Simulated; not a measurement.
# H₂ClO (doublet): PBE, r2SCAN, B97M-V over a scan of the distance Cl1–H2 along a hydrogen transfer, cc-pVDZ, part 2 of 3

Gaussian basis; cc-pVDZ, all electrons in the functionals. Earlier steps stand in the parts before.

### 13 r2SCAN, 1.318 Å

Input file in.yaml:

```yaml
crystal:
  periodic: [false, false, false]
  atoms:
    - {symbol: Cl, position_ang: [-0.839432, 0.017719, 0.000000]}
    - {symbol: H, position_ang: [0.478568, 0.017719, 0.000000]}
    - {symbol: O, position_ang: [1.706568, 0.017719, 0.000000]}
    - {symbol: H, position_ang: [1.958426, -0.922231, 0.000000]}
basis:
  gaussian: {orbitals: cc-pVDZ}
magnetization: {spin_polarized: true, initial_magnetization: 1}
hamiltonian: {xc: {name: r2SCAN}}
```

Command:

```console
$ dft run in.yaml --threads 1 --pin off --events-out ev --progress --plain --max-ram 2393MiB
```

The program printed, cut to the lines that bear on the results:

```text
Functional definition: r2SCAN
  name "r2SCAN"
  cite "Furness, Kaplan, Ning, Perdew & Sun, J. Phys. Chem. Lett. 11, 8208 (2020) doi:10.1021/acs.jpclett.0c02405"
  cite "Furness, Kaplan, Ning, Perdew & Sun, J. Phys. Chem. Lett. 11, 9248 (2020) doi:10.1021/acs.jpclett.0c03077"
  parent r2scan
[...]
515 factors; their error is unknown
[...]
mean field -14598.18109116 eV, -536.4732600975 hartree, gradient 5.3e-6 eV, S^2 0.755223; 6 other end points of the search recorded, 0 dependent functions left out
reference -14598.18109647 eV, -536.4732602928 hartree; 14, 13 occupied and 28, 29 virtual orbitals, 515 factors
Total energy: -14598.18109647 eV, -536.4732602928 hartree
```

Run time: 10 s. Hardware: 1 thread of Arm Neoverse V2, shared host.

From the report: ⟨S²⟩ of the determinant 0.755 (pure doublet: 0.75).

From 1.279 Å: -2.2 kcal/mol.

### 14 r2SCAN, 1.358 Å

Input file in.yaml:

```yaml
crystal:
  periodic: [false, false, false]
  atoms:
    - {symbol: Cl, position_ang: [-0.840187, 0.017719, 0.000000]}
    - {symbol: H, position_ang: [0.517813, 0.017719, 0.000000]}
    - {symbol: O, position_ang: [1.705813, 0.017719, 0.000000]}
    - {symbol: H, position_ang: [1.957672, -0.922231, 0.000000]}
basis:
  gaussian: {orbitals: cc-pVDZ}
magnetization: {spin_polarized: true, initial_magnetization: 1}
hamiltonian: {xc: {name: r2SCAN}}
output: {forces: true}
```

Launched as before.

The program printed:

```text
Functional definition: r2SCAN
  name "r2SCAN"
  cite "Furness, Kaplan, Ning, Perdew & Sun, J. Phys. Chem. Lett. 11, 8208 (2020) doi:10.1021/acs.jpclett.0c02405"
  cite "Furness, Kaplan, Ning, Perdew & Sun, J. Phys. Chem. Lett. 11, 9248 (2020) doi:10.1021/acs.jpclett.0c03077"
  parent r2scan
  parameter k0 = 0.174
  parameter k1 = 0.065
  parameter a1 = 4.9479
  exchange = r2scan_x(k0 = k0, k1 = k1, a1 = a1)
  correlation = r2scan_c
515 factors; their error is unknown
mean field evaluation 1: about -14590.5191 eV, gradient 4.0e1 eV
mean field evaluation 2: about -14558.6584 eV, gradient 9.2e1 eV
mean field evaluation 4: about -14597.8061 eV, gradient 7.1e0 eV
mean field evaluation 8: about -14598.1463 eV, gradient 1.8e-1 eV
mean field evaluation 16: about -14598.1136 eV, gradient 8.7e-4 eV
mean field evaluation 32: about -14598.2596 eV, gradient 5.3e-2 eV
mean field evaluation 64: about -14598.2597 eV, gradient 6.6e-6 eV
mean field evaluation 96: about -14596.9482 eV, gradient 1.1e1 eV
mean field -14598.25965693 eV, -536.4761473363 hartree, gradient 6.3e-8 eV, S^2 0.755526; 8 other end points of the search recorded, 0 dependent functions left out
the calculation of the forces begins
reference -14598.25966225 eV, -536.4761475319 hartree; 14, 13 occupied and 28, 29 virtual orbitals, 515 factors
Total energy: -14598.25966225 eV, -536.4761475319 hartree
Atom 0 at    -0.840187     0.017719     0.000000 Å, force    -2.280942    -0.260571     0.000000 eV/Å
Atom 1 at     0.517813     0.017719     0.000000 Å, force     1.786798     0.551835     0.000000 eV/Å
Atom 2 at     1.705813     0.017719     0.000000 Å, force     0.436915    -0.046576     0.000000 eV/Å
Atom 3 at     1.957672    -0.922231     0.000000 Å, force     0.057229    -0.244687    -0.000000 eV/Å
Dipole moment:     0.300037    -0.319649    -0.000000 e Å
```

Wall time 14 s (1 thread of Arm Neoverse V2, shared host).

From the report: ⟨S²⟩ of the determinant 0.756 (pure doublet: 0.75).

From 1.279 Å: -4.0 kcal/mol.

### 15 r2SCAN, 1.398 Å

Input file in.yaml:

```yaml
crystal:
  periodic: [false, false, false]
  atoms:
    - {symbol: Cl, position_ang: [-0.840941, 0.017719, 0.000000]}
    - {symbol: H, position_ang: [0.557059, 0.017719, 0.000000]}
    - {symbol: O, position_ang: [1.705059, 0.017719, 0.000000]}
    - {symbol: H, position_ang: [1.956918, -0.922231, 0.000000]}
basis:
  gaussian: {orbitals: cc-pVDZ}
magnetization: {spin_polarized: true, initial_magnetization: 1}
hamiltonian: {xc: {name: r2SCAN}}
output: {forces: true}
```

The command is unchanged.

The program printed:

```text
Functional definition: r2SCAN
  name "r2SCAN"
  cite "Furness, Kaplan, Ning, Perdew & Sun, J. Phys. Chem. Lett. 11, 8208 (2020) doi:10.1021/acs.jpclett.0c02405"
  cite "Furness, Kaplan, Ning, Perdew & Sun, J. Phys. Chem. Lett. 11, 9248 (2020) doi:10.1021/acs.jpclett.0c03077"
  parent r2scan
  parameter k0 = 0.174
  parameter k1 = 0.065
  parameter a1 = 4.9479
  exchange = r2scan_x(k0 = k0, k1 = k1, a1 = a1)
  correlation = r2scan_c
515 factors; their error is unknown
mean field evaluation 1: about -14591.0981 eV, gradient 4.0e1 eV
mean field evaluation 2: about -14561.8764 eV, gradient 8.9e1 eV
mean field evaluation 4: about -14597.1480 eV, gradient 1.3e1 eV
mean field evaluation 8: about -14598.2161 eV, gradient 4.0e-1 eV
mean field evaluation 16: about -14598.1844 eV, gradient 2.2e-4 eV
mean field evaluation 32: about -14598.3259 eV, gradient 2.1e-4 eV
mean field evaluation 64: about -14598.2170 eV, gradient 3.5e-2 eV
mean field evaluation 96: about -14598.1986 eV, gradient 6.4e-1 eV
mean field evaluation 128: about -14598.2969 eV, gradient 2.0e0 eV
mean field -14598.32587850 eV, -536.4785809341 hartree, gradient 7.1e-8 eV, S^2 0.755651; 11 other end points of the search recorded, 0 dependent functions left out
the calculation of the forces begins
reference -14598.32588383 eV, -536.4785811301 hartree; 14, 13 occupied and 28, 29 virtual orbitals, 515 factors
Total energy: -14598.32588383 eV, -536.4785811301 hartree
Atom 0 at    -0.840941     0.017719     0.000000 Å, force    -1.933843    -0.260890     0.000000 eV/Å
Atom 1 at     0.557059     0.017719     0.000000 Å, force     1.537363     0.560189     0.000000 eV/Å
Atom 2 at     1.705059     0.017719     0.000000 Å, force     0.364182    -0.094872     0.000000 eV/Å
Atom 3 at     1.956918    -0.922231     0.000000 Å, force     0.032298    -0.204427    -0.000000 eV/Å
Dipole moment:     0.276229    -0.318879    -0.000000 e Å
```

It took 16 s on 1 thread of Arm Neoverse V2, shared host.

From the report: ⟨S²⟩ of the determinant 0.756 (pure doublet: 0.75).

From 1.279 Å: -5.6 kcal/mol.

### 16 r2SCAN, 1.437 Å

Input file in.yaml:

```yaml
crystal:
  periodic: [false, false, false]
  atoms:
    - {symbol: Cl, position_ang: [-0.841676, 0.017719, 0.000000]}
    - {symbol: H, position_ang: [0.595324, 0.017719, 0.000000]}
    - {symbol: O, position_ang: [1.704324, 0.017719, 0.000000]}
    - {symbol: H, position_ang: [1.956183, -0.922231, 0.000000]}
basis:
  gaussian: {orbitals: cc-pVDZ}
magnetization: {spin_polarized: true, initial_magnetization: 1}
hamiltonian: {xc: {name: r2SCAN}}
```

The command is unchanged.

The program printed, cut to the lines that bear on the results:

```text
Functional definition: r2SCAN
  name "r2SCAN"
  cite "Furness, Kaplan, Ning, Perdew & Sun, J. Phys. Chem. Lett. 11, 8208 (2020) doi:10.1021/acs.jpclett.0c02405"
  cite "Furness, Kaplan, Ning, Perdew & Sun, J. Phys. Chem. Lett. 11, 9248 (2020) doi:10.1021/acs.jpclett.0c03077"
  parent r2scan
[...]
515 factors; their error is unknown
[...]
mean field -14598.38154302 eV, -536.4806265676 hartree, gradient 3.9e-6 eV, S^2 0.755576; 13 other end points of the search recorded, 0 dependent functions left out
reference -14598.38154837 eV, -536.4806267640 hartree; 14, 13 occupied and 28, 29 virtual orbitals, 515 factors
Total energy: -14598.38154837 eV, -536.4806267640 hartree
```

Run time: 13 s. Hardware: 1 thread of Arm Neoverse V2, shared host.

From the report: ⟨S²⟩ of the determinant 0.756 (pure doublet: 0.75).

From 1.279 Å: -6.8 kcal/mol.

### 17 r2SCAN, 1.477 Å

Input file in.yaml:

```yaml
crystal:
  periodic: [false, false, false]
  atoms:
    - {symbol: Cl, position_ang: [-0.842430, 0.017719, 0.000000]}
    - {symbol: H, position_ang: [0.634570, 0.017719, 0.000000]}
    - {symbol: O, position_ang: [1.703570, 0.017719, 0.000000]}
    - {symbol: H, position_ang: [1.955429, -0.922231, 0.000000]}
basis:
  gaussian: {orbitals: cc-pVDZ}
magnetization: {spin_polarized: true, initial_magnetization: 1}
hamiltonian: {xc: {name: r2SCAN}}
output: {forces: true}
```

Same command.

The program printed:

```text
Functional definition: r2SCAN
  name "r2SCAN"
  cite "Furness, Kaplan, Ning, Perdew & Sun, J. Phys. Chem. Lett. 11, 8208 (2020) doi:10.1021/acs.jpclett.0c02405"
  cite "Furness, Kaplan, Ning, Perdew & Sun, J. Phys. Chem. Lett. 11, 9248 (2020) doi:10.1021/acs.jpclett.0c03077"
  parent r2scan
  parameter k0 = 0.174
  parameter k1 = 0.065
  parameter a1 = 4.9479
  exchange = r2scan_x(k0 = k0, k1 = k1, a1 = a1)
  correlation = r2scan_c
515 factors; their error is unknown
mean field evaluation 1: about -14592.0940 eV, gradient 3.8e1 eV
mean field evaluation 2: about -14567.1078 eV, gradient 8.3e1 eV
mean field evaluation 4: about -14597.7929 eV, gradient 9.3e0 eV
mean field evaluation 8: about -14598.3384 eV, gradient 2.4e-1 eV
mean field evaluation 16: about -14598.3065 eV, gradient 3.9e-4 eV
mean field evaluation 32: about -14598.4276 eV, gradient 1.7e-4 eV
mean field evaluation 64: about -14598.1596 eV, gradient 5.2e0 eV
mean field evaluation 96: about -14598.0065 eV, gradient 2.8e0 eV
mean field -14598.42758300 eV, -536.4823185057 hartree, gradient 4.1e-8 eV, S^2 0.755318; 12 other end points of the search recorded, 0 dependent functions left out
the calculation of the forces begins
reference -14598.42758836 eV, -536.4823187025 hartree; 14, 13 occupied and 28, 29 virtual orbitals, 515 factors
Total energy: -14598.42758836 eV, -536.4823187025 hartree
Atom 0 at    -0.842430     0.017719     0.000000 Å, force    -1.649154    -0.253660    -0.000000 eV/Å
Atom 1 at     0.634570     0.017719     0.000000 Å, force     0.961949     0.570607    -0.000000 eV/Å
Atom 2 at     1.703570     0.017719     0.000000 Å, force     0.695773    -0.206617    -0.000000 eV/Å
Atom 3 at     1.955429    -0.922231     0.000000 Å, force    -0.008567    -0.110329     0.000000 eV/Å
Dipole moment:     0.219511    -0.317695    -0.000000 e Å
```

It took 14 s on 1 thread of Arm Neoverse V2, shared host.

From the report: ⟨S²⟩ of the determinant 0.755 (pure doublet: 0.75).

From 1.279 Å: -7.9 kcal/mol.

### 18 r2SCAN, 1.516 Å

Input file in.yaml:

```yaml
crystal:
  periodic: [false, false, false]
  atoms:
    - {symbol: Cl, position_ang: [-0.843165, 0.017719, 0.000000]}
    - {symbol: H, position_ang: [0.672835, 0.017719, 0.000000]}
    - {symbol: O, position_ang: [1.702835, 0.017719, 0.000000]}
    - {symbol: H, position_ang: [1.954694, -0.922231, 0.000000]}
basis:
  gaussian: {orbitals: cc-pVDZ}
magnetization: {spin_polarized: true, initial_magnetization: 1}
hamiltonian: {xc: {name: r2SCAN}}
```

Launched as before.

The program printed, cut to the lines that bear on the results:

```text
Functional definition: r2SCAN
  name "r2SCAN"
  cite "Furness, Kaplan, Ning, Perdew & Sun, J. Phys. Chem. Lett. 11, 8208 (2020) doi:10.1021/acs.jpclett.0c02405"
  cite "Furness, Kaplan, Ning, Perdew & Sun, J. Phys. Chem. Lett. 11, 9248 (2020) doi:10.1021/acs.jpclett.0c03077"
  parent r2scan
[...]
515 factors; their error is unknown
[...]
mean field -14598.45476674 eV, -536.4833174897 hartree, gradient 2.1e-6 eV, S^2 0.754946; 13 other end points of the search recorded, 0 dependent functions left out
reference -14598.45477211 eV, -536.4833176868 hartree; 14, 13 occupied and 28, 29 virtual orbitals, 515 factors
Total energy: -14598.45477211 eV, -536.4833176868 hartree
```

Wall time 12 s (1 thread of Arm Neoverse V2, shared host).

From the report: ⟨S²⟩ of the determinant 0.755 (pure doublet: 0.75).

From 1.279 Å: -8.5 kcal/mol.

### 19 r2SCAN, 1.556 Å

Input file in.yaml:

```yaml
crystal:
  periodic: [false, false, false]
  atoms:
    - {symbol: Cl, position_ang: [-0.843919, 0.017719, 0.000000]}
    - {symbol: H, position_ang: [0.712081, 0.017719, 0.000000]}
    - {symbol: O, position_ang: [1.702081, 0.017719, 0.000000]}
    - {symbol: H, position_ang: [1.953940, -0.922231, 0.000000]}
basis:
  gaussian: {orbitals: cc-pVDZ}
magnetization: {spin_polarized: true, initial_magnetization: 1}
hamiltonian: {xc: {name: r2SCAN}}
```

Launched as before.

The program printed, cut to the lines that bear on the results:

```text
Functional definition: r2SCAN
  name "r2SCAN"
  cite "Furness, Kaplan, Ning, Perdew & Sun, J. Phys. Chem. Lett. 11, 8208 (2020) doi:10.1021/acs.jpclett.0c02405"
  cite "Furness, Kaplan, Ning, Perdew & Sun, J. Phys. Chem. Lett. 11, 9248 (2020) doi:10.1021/acs.jpclett.0c03077"
  parent r2scan
[...]
515 factors; their error is unknown
[...]
mean field -14598.45192173 eV, -536.4832129373 hartree, gradient 1.3e-6 eV, S^2 0.754513; 12 other end points of the search recorded, 0 dependent functions left out
reference -14598.45192710 eV, -536.4832131349 hartree; 14, 13 occupied and 28, 29 virtual orbitals, 515 factors
Total energy: -14598.45192710 eV, -536.4832131349 hartree
```

Wall time 12 s (1 thread of Arm Neoverse V2, shared host).

From the report: ⟨S²⟩ of the determinant 0.755 (pure doublet: 0.75).

From 1.279 Å: -8.5 kcal/mol.

### 20 B97M-V, 1.189 Å

Input file in.yaml:

```yaml
crystal:
  periodic: [false, false, false]
  atoms:
    - {symbol: Cl, position_ang: [-0.837001, 0.017719, 0.000000]}
    - {symbol: H, position_ang: [0.351999, 0.017719, 0.000000]}
    - {symbol: O, position_ang: [1.708999, 0.017719, 0.000000]}
    - {symbol: H, position_ang: [1.960858, -0.922231, 0.000000]}
basis:
  gaussian: {orbitals: cc-pVDZ}
magnetization: {spin_polarized: true, initial_magnetization: 1}
hamiltonian: {xc: {name: B97M-V}}
```

Launched as before.

The program printed, cut to the lines that bear on the results:

```text
Functional definition: B97M-V
  name "B97M-V"
  cite "Mardirossian & Head-Gordon, J. Chem. Phys. 142, 074111 (2015) doi:10.1063/1.4907719"
  cite "Becke, J. Chem. Phys. 107, 8554 (1997) doi:10.1063/1.475007"
  cite "Vydrov & Van Voorhis, J. Chem. Phys. 133, 244103 (2010) doi:10.1063/1.3521275"
  # Of w^i u^j: cxij and so on, Table III.
[...]
  gx(w, u) = cx00 + cx01*u + cx02*u^2 + (cx10 + cx11*u)*w
[...]
  gos(w, u) = cos00 + cos01*u + cos03*u^3 + cos10*w + cos32*w^3*u^2
[...]
      + integral(e_c_pw_mod_opposite_spin*gos(b97_w_opposite, b97_u_opposite)) + vv10(b, c)
515 factors; their error is unknown
[...]
mean field -14595.72610893 eV, -536.3830411645 hartree, gradient 4.5e-6 eV, S^2 0.753683; 4 other end points of the search recorded, 0 dependent functions left out
reference -14595.72613578 eV, -536.3830421514 hartree; 14, 13 occupied and 28, 29 virtual orbitals, 515 factors
Total energy: -14595.72613578 eV, -536.3830421514 hartree
```

Run time: 16 s. Hardware: 1 thread of Arm Neoverse V2, shared host.

From the report: ⟨S²⟩ of the determinant 0.754 (pure doublet: 0.75).

### 21 B97M-V, 1.279 Å

Input file in.yaml:

```yaml
crystal:
  periodic: [false, false, false]
  atoms:
    - {symbol: Cl, position_ang: [-0.838694, 0.017719, 0.000000]}
    - {symbol: H, position_ang: [0.440106, 0.017719, 0.000000]}
    - {symbol: O, position_ang: [1.707306, 0.017719, 0.000000]}
    - {symbol: H, position_ang: [1.959165, -0.922231, 0.000000]}
basis:
  gaussian: {orbitals: cc-pVDZ}
magnetization: {spin_polarized: true, initial_magnetization: 1}
hamiltonian: {xc: {name: B97M-V}}
```

The command is unchanged.

The program printed, cut to the lines that bear on the results:

```text
Functional definition: B97M-V
  name "B97M-V"
  cite "Mardirossian & Head-Gordon, J. Chem. Phys. 142, 074111 (2015) doi:10.1063/1.4907719"
  cite "Becke, J. Chem. Phys. 107, 8554 (1997) doi:10.1063/1.475007"
  cite "Vydrov & Van Voorhis, J. Chem. Phys. 133, 244103 (2010) doi:10.1063/1.3521275"
  # Of w^i u^j: cxij and so on, Table III.
[...]
  gx(w, u) = cx00 + cx01*u + cx02*u^2 + (cx10 + cx11*u)*w
[...]
  gos(w, u) = cos00 + cos01*u + cos03*u^3 + cos10*w + cos32*w^3*u^2
[...]
      + integral(e_c_pw_mod_opposite_spin*gos(b97_w_opposite, b97_u_opposite)) + vv10(b, c)
515 factors; their error is unknown
[...]
mean field -14596.03100417 eV, -536.3942458581 hartree, gradient 2.5e-6 eV, S^2 0.754389; 5 other end points of the search recorded, 0 dependent functions left out
reference -14596.03103105 eV, -536.3942468459 hartree; 14, 13 occupied and 28, 29 virtual orbitals, 515 factors
Total energy: -14596.03103105 eV, -536.3942468459 hartree
```

It took 17 s on 1 thread of Arm Neoverse V2, shared host.

From the report: ⟨S²⟩ of the determinant 0.754 (pure doublet: 0.75).

### 22 B97M-V, 1.318 Å

Input file in.yaml:

```yaml
crystal:
  periodic: [false, false, false]
  atoms:
    - {symbol: Cl, position_ang: [-0.839432, 0.017719, 0.000000]}
    - {symbol: H, position_ang: [0.478568, 0.017719, 0.000000]}
    - {symbol: O, position_ang: [1.706568, 0.017719, 0.000000]}
    - {symbol: H, position_ang: [1.958426, -0.922231, 0.000000]}
basis:
  gaussian: {orbitals: cc-pVDZ}
magnetization: {spin_polarized: true, initial_magnetization: 1}
hamiltonian: {xc: {name: B97M-V}}
```

Launched as before.

The program printed, cut to the lines that bear on the results:

```text
Functional definition: B97M-V
  name "B97M-V"
  cite "Mardirossian & Head-Gordon, J. Chem. Phys. 142, 074111 (2015) doi:10.1063/1.4907719"
  cite "Becke, J. Chem. Phys. 107, 8554 (1997) doi:10.1063/1.475007"
  cite "Vydrov & Van Voorhis, J. Chem. Phys. 133, 244103 (2010) doi:10.1063/1.3521275"
  # Of w^i u^j: cxij and so on, Table III.
[...]
  gx(w, u) = cx00 + cx01*u + cx02*u^2 + (cx10 + cx11*u)*w
[...]
  gos(w, u) = cos00 + cos01*u + cos03*u^3 + cos10*w + cos32*w^3*u^2
[...]
      + integral(e_c_pw_mod_opposite_spin*gos(b97_w_opposite, b97_u_opposite)) + vv10(b, c)
515 factors; their error is unknown
[...]
mean field -14596.10769940 eV, -536.3970643559 hartree, gradient 1.4e-6 eV, S^2 0.754713; 5 other end points of the search recorded, 0 dependent functions left out
reference -14596.10772629 eV, -536.3970653441 hartree; 14, 13 occupied and 28, 29 virtual orbitals, 515 factors
Total energy: -14596.10772629 eV, -536.3970653441 hartree
```

Run time: 15 s. Hardware: 1 thread of Arm Neoverse V2, shared host.

From the report: ⟨S²⟩ of the determinant 0.755 (pure doublet: 0.75).

From 1.279 Å: -1.8 kcal/mol.

[end of part 2 of 3]
